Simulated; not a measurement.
**BHS (singlet): correlated methods under varied settings at distance B1–H3 = 2.150 Å**

What do other methods and options give for BHS (singlet) at this geometry, and how long do they take?

Computed with an electronic-structure code, Gaussian basis. Level: the settings change from run to run.

16 further runs of the same task are left out: 12 that didn't finish, 4 set aside as unsound or not needed.

### Step 1. The system

The geometry derives from a PBE0/def2-TZVP stationary point (not a proven minimum). One bond is set to the value named and the two fragments are kept rigid.

3 atoms, charge 0, spin multiplicity 1.

Atoms are counted from 1 here; the program's logs count them from 0.

Bond lengths: B1–S2 1.598 Å.

### Step 2. CCSD on RHF/def2-SVPD

Input file in.yaml:

```yaml
crystal:
  periodic: [false, false, false]
  atoms:
    - {symbol: B, position_ang: [0.000000, 0.000000, -0.184067]}
    - {symbol: S, position_ang: [0.000000, 0.000000, -1.781867]}
    - {symbol: H, position_ang: [0.000000, 0.000000, 1.965933]}
basis:
  gaussian: {orbitals: def2-SVPD}
magnetization: {spin_polarized: false}
correlation: {method: ccsd, electrons: all}
```

On the command line:

```console
dft run in.yaml --threads 1 --pin off --events-out ev --progress --plain --max-ram 2393MiB
```

Log:

```text
Functional definition: HF
  name "HF"
  cite "Fock, Z. Phys. 61, 126 (1930) doi:10.1007/BF01340294"
  parent pbe
  exchange = exact_x
  correlation = 0
525 factors; integrals over basis functions are off by at most 9.5e-4 eV
mean field evaluation 1: about -11496.1914 eV, gradient 1.5e1 eV
mean field evaluation 2: about -11496.1941 eV, gradient 1.5e1 eV
mean field evaluation 4: about -11497.3340 eV, gradient 2.3e0 eV
mean field evaluation 8: about -11497.3796 eV, gradient 4.1e-4 eV
mean field evaluation 16: about -11497.3756 eV, gradient 1.7e-1 eV
mean field -11497.37962638 eV, -422.5209080658 hartree, gradient 2.6e-6 eV, S^2 0.000000; 0 other end points of the search recorded, 0 dependent functions left out; unrestricted orbitals would lower it
reference -11497.37962638 eV, -422.5209080658 hartree; 11, 11 occupied and 44, 44 virtual orbitals, 525 factors
second order -6.66917151 eV of doubles, -0.00000000 eV of singles
cycle   1  -6.93683533 eV  change   -2.7e-1 eV  update   1.1e-1
cycle   2  -7.27665901 eV  change   -3.4e-1 eV  update   4.8e-2
cycle   3  -7.44831024 eV  change   -1.7e-1 eV  update   2.9e-2
cycle   4  -7.44495890 eV  change    3.4e-3 eV  update   6.4e-3
cycle   5  -7.44881287 eV  change   -3.9e-3 eV  update   2.5e-3
cycle   6  -7.45072185 eV  change   -1.9e-3 eV  update   1.2e-3
cycle   7  -7.45060272 eV  change    1.2e-4 eV  update   4.9e-4
cycle   8  -7.45075056 eV  change   -1.5e-4 eV  update   1.3e-4
cycle   9  -7.45079440 eV  change   -4.4e-5 eV  update   3.6e-5
cycle  10  -7.45078110 eV  change    1.3e-5 eV  update   1.3e-5
Total energy: -11504.83040748 eV, -422.7947192209 hartree
```

Run time: 0.87 s. Hardware: 1 thread of Arm Neoverse V2, shared host.

From the report: correlation -7.4508 eV; T1 0.016; largest double amplitude 0.23.

### Step 3. CCSD(T) on UHF/STO-3G

Edit in.yaml of step 2 so:

```diff
@@ -7,4 +7,5 @@
 basis:
-  gaussian: {orbitals: def2-SVPD}
-magnetization: {spin_polarized: false}
-correlation: {method: ccsd, electrons: all}
+  gaussian: {orbitals: STO-3G}
+magnetization: {spin_polarized: true, initial_magnetization: 0}
+correlation: {method: ccsd_t, electrons: all}
+scf: {lower_state_search: off}
```

Launched as before.

Log, cut to the lines that bear on the results:

```text
Functional definition: HF
  name "HF"
  cite "Fock, Z. Phys. 61, 126 (1930) doi:10.1007/BF01340294"
  parent pbe
[...]
170 factors; integrals over basis functions are off by at most 4.4e-5 eV
[...]
mean field -11371.38679299 eV, -417.8907568395 hartree, gradient 8.8e-7 eV, S^2 0.000000; 0 other end points of the search recorded, 0 dependent functions left out
reference -11371.38679299 eV, -417.8907568395 hartree; 11, 11 occupied and 4, 4 virtual orbitals, 170 factors
second order -3.92626144 eV of doubles, -0.00000000 eV of singles
cycle   1  -4.07731780 eV  change   -4.8e-1 eV  update   1.6e-1
[...]
cycle  11  -5.02059577 eV  change   -7.5e-6 eV  update   4.6e-6
perturbative correction -0.26400038 eV, -0.0097018349 hartree
WARN: these amplitudes may be one of several solutions (largest doubles amplitude 0.36, level shift 1.56 eV)
Total energy: -11376.67138913 eV, -418.0849621657 hartree
Checks for a lower state left out: stability, starts, cluster_reference, orbital_swaps, neighbouring_geometries, increment
```

Wall time 0.27 s (1 thread of Arm Neoverse V2, shared host).

From the report: ⟨S²⟩ of the determinant 0.000 (pure singlet: 0.00); correlation -5.2846 eV; T1 0.023; largest double amplitude 0.36. The report flags that the cluster equations may have other roots.

### Step 4. CCSDT(Q)/6-31G*

Input file in.yaml:

```yaml
crystal:
  periodic: [false, false, false]
  atoms:
    - {symbol: B, position_ang: [0.000000, 0.000000, -0.184067]}
    - {symbol: S, position_ang: [0.000000, 0.000000, -1.781867]}
    - {symbol: H, position_ang: [0.000000, 0.000000, 1.965933]}
basis:
  gaussian: {orbitals: "6-31G*"}
magnetization: {spin_polarized: false}
hamiltonian: {xc: {name: PBE0}}
correlation: {method: ccsdt_q, electrons: outside_noble_gas}
```

Launched as before.

Log, cut to the lines that bear on the results:

```text
Functional definition: PBE0
  name "PBE0"
  cite "Adamo & Barone, J. Chem. Phys. 110, 6158 (1999) doi:10.1063/1.478522"
  cite "Perdew, Burke & Ernzerhof, Phys. Rev. Lett. 77, 3865 (1996) doi:10.1103/PhysRevLett.77.3865"
  parent pbe
[...]
589 factors; integrals over basis functions are off by at most 1.3e-7 eV
[...]
mean field -11519.08647510 eV, -423.3186200426 hartree, gradient 6.9e-7 eV, S^2 0.000000; 0 other end points of the search recorded, 0 dependent functions left out; unrestricted orbitals would lower it
6 core orbitals not correlated: weight in the atoms' cores, before any rotation towards them, 1.000 or more for the frozen orbitals, at most 0.000 for the correlated occupied ones
reference -11500.29757670 eV, -422.6281407621 hartree; 5, 5 occupied and 25, 25 virtual orbitals, 589 factors
second order -6.17081794 eV of doubles, -0.18808845 eV of singles
cycle   1  -6.33726885 eV  change    4.9e-3 eV  update   1.5e-1
[...]
cycle  18  -7.33388874 eV  change   -2.7e-7 eV  update   1.8e-7
perturbative correction -0.02203269 eV, -0.0008096865 hartree
Total energy: -11507.65349813 eV, -422.8984658888 hartree
```

Run time: 2.9 s. Hardware: 1 thread of Arm Neoverse V2, shared host.

From the report: correlation -7.3559 eV; T1 0.010; largest double amplitude 0.30. The orbitals are Kohn-Sham ones, so correlation energy and T1 don't compare with those on Hartree-Fock orbitals.

### Step 5. NEVPT2(4,3)/cc-pVDZ

Input file in.yaml:

```yaml
crystal:
  periodic: [false, false, false]
  atoms:
    - {symbol: B, position_ang: [0.000000, 0.000000, -0.184067]}
    - {symbol: S, position_ang: [0.000000, 0.000000, -1.781867]}
    - {symbol: H, position_ang: [0.000000, 0.000000, 1.965933]}
basis:
  gaussian: {orbitals: cc-pVDZ}
correlation: {method: sc_nevpt2, electrons: valence, active_space: {window: {electrons: 4, orbitals: 3}}}
accuracy: high
output: {forces: true}
```

The command is unchanged.

Log, cut to the lines that bear on the results:

```text
Functional definition: HF
  name "HF"
  cite "Fock, Z. Phys. 61, 126 (1930) doi:10.1007/BF01340294"
  parent pbe
[...]
716 factors; integrals over basis functions are off by at most 4.0e-9 eV
[...]
mean field -11501.29443875 eV, -422.6647747667 hartree, gradient 1.4e-8 eV, S^2 0.000000; 0 other end points of the search recorded, 0 dependent functions left out; unrestricted orbitals would lower it
reference -11501.29443875 eV, -422.6647747667 hartree; 11, 11 occupied and 26, 26 virtual orbitals, 716 factors
state -11502.69653341 eV, -422.7163007950 hartree
state -11502.69653341 eV, -422.7163007950 hartree; corrected -11507.68143822 eV, -422.8994926679 hartree
[...]
Total energy: -11507.68143822 eV, -422.8994926679 hartree
Atom 0 at     0.000000     0.000000    -0.184067 Å, force     0.000000    -0.000000     4.340365 eV/Å
Atom 1 at     0.000000     0.000000    -1.781867 Å, force    -0.000000     0.000000    -1.508788 eV/Å
Atom 2 at     0.000000     0.000000     1.965933 Å, force    -0.000000     0.000000    -2.831577 eV/Å
Dipole moment:    -0.000000    -0.000000     0.115309 e Å
```

Run time: 1.5 s. Hardware: 1 thread of Arm Neoverse V2, shared host.

From the report: 9 determinants; active occupations 2.00, 1.79, 0.21.

### Step 6. BCCD/6-31G

Input file in.yaml:

```yaml
crystal:
  periodic: [false, false, false]
  atoms:
    - {symbol: B, position_ang: [0.000000, 0.000000, -0.184067]}
    - {symbol: S, position_ang: [0.000000, 0.000000, -1.781867]}
    - {symbol: H, position_ang: [0.000000, 0.000000, 1.965933]}
basis:
  gaussian: {orbitals: 6-31G, point_charges: [{charge: -1.00, position_ang: [3.628, -0.857, 0.885]}]}
magnetization: {spin_polarized: true, initial_magnetization: 0}
hamiltonian: {xc: {name: r2SCAN}}
correlation: {method: bccd, electrons: valence, diis_vectors: 12}
accuracy: high
scf: {omitted_lower_state_checks: [cluster_reference]}
```

Same command.

Log, cut to the lines that bear on the results:

```text
Functional definition: r2SCAN
  name "r2SCAN"
  cite "Furness, Kaplan, Ning, Perdew & Sun, J. Phys. Chem. Lett. 11, 8208 (2020) doi:10.1021/acs.jpclett.0c02405"
  cite "Furness, Kaplan, Ning, Perdew & Sun, J. Phys. Chem. Lett. 11, 9248 (2020) doi:10.1021/acs.jpclett.0c03077"
  parent r2scan
[...]
500 factors; integrals over basis functions are off by at most 3.6e-9 eV
[...]
mean field -11522.10399958 eV, -423.4295120220 hartree, gradient 3.7e-8 eV, S^2 0.284930; 3 other end points of the search recorded, 0 dependent functions left out
6 core orbitals not correlated: weight in the atoms' cores, before any rotation towards them, 1.000 or more for the frozen orbitals, at most 0.000 for the correlated occupied ones
reference -11499.75198417 eV, -422.6080906065 hartree; 5, 5 occupied and 13, 13 virtual orbitals, 500 factors
second order -3.43049123 eV of doubles, -0.25673427 eV of singles
cycle   1  -3.42709611 eV  change    2.4e-1 eV  update   1.4e-1
[...]
cycle  32  -4.13700844 eV  change   5.6e-10 eV  update  7.4e-10
WARN: the results are in doubt because among natural orbitals full CI differs from the method by -0.180 eV
Total energy: -11503.88899262 eV, -422.7601228626 hartree
In doubt: among natural orbitals full CI differs from the method by -0.180 eV
Checks for a lower state left out: cluster_reference
```

It took 7.5 s on 1 thread of Arm Neoverse V2, shared host.

From the report: ⟨S²⟩ of the determinant 0.285 (pure singlet: 0.00); correlation -4.1370 eV; largest double amplitude 0.27. Mind the lines of doubt at the end of the log.

### Step 7. All runs side by side

 † marks a result that the program doubts.

| level | correlated | functions | energy (eV) | time |
| --- | --- | --- | --- | --- |
| CCSD on RHF/def2-SVPD | all | 55 | -11504.8304 | 0.87 s |
| CCSD(T) on UHF/STO-3G † | all | 15 | -11376.6714 | 0.27 s |
| CCSDT(Q)/6-31G* (on PBE0 orbitals) | outside noble gas | 36 | -11507.6535 | 2.9 s |
| NEVPT2(4,3)/cc-pVDZ | valence | 37 | -11507.6814 | 1.5 s |
| BCCD/6-31G (beside a point charge, on r2SCAN orbitals) † | valence | 24 | -11503.8890 | 7.5 s |

### Step 8. Summary of results

```
quantity                                                            value
    runs                                                                5
quickest                                  CCSD(T) on UHF/STO-3G †, 0.27 s
 slowest  BCCD/6-31G (beside a point charge, on r2SCAN orbitals) †, 7.5 s
```

What this shows: Total energies in different bases, with other cores or another treatment of relativity can't be set against each other. BCCD/6-31G (beside a point charge, on r2SCAN orbitals) † took 28 times as long as CCSD(T) on UHF/STO-3G †; the jobs differ in more than the method.
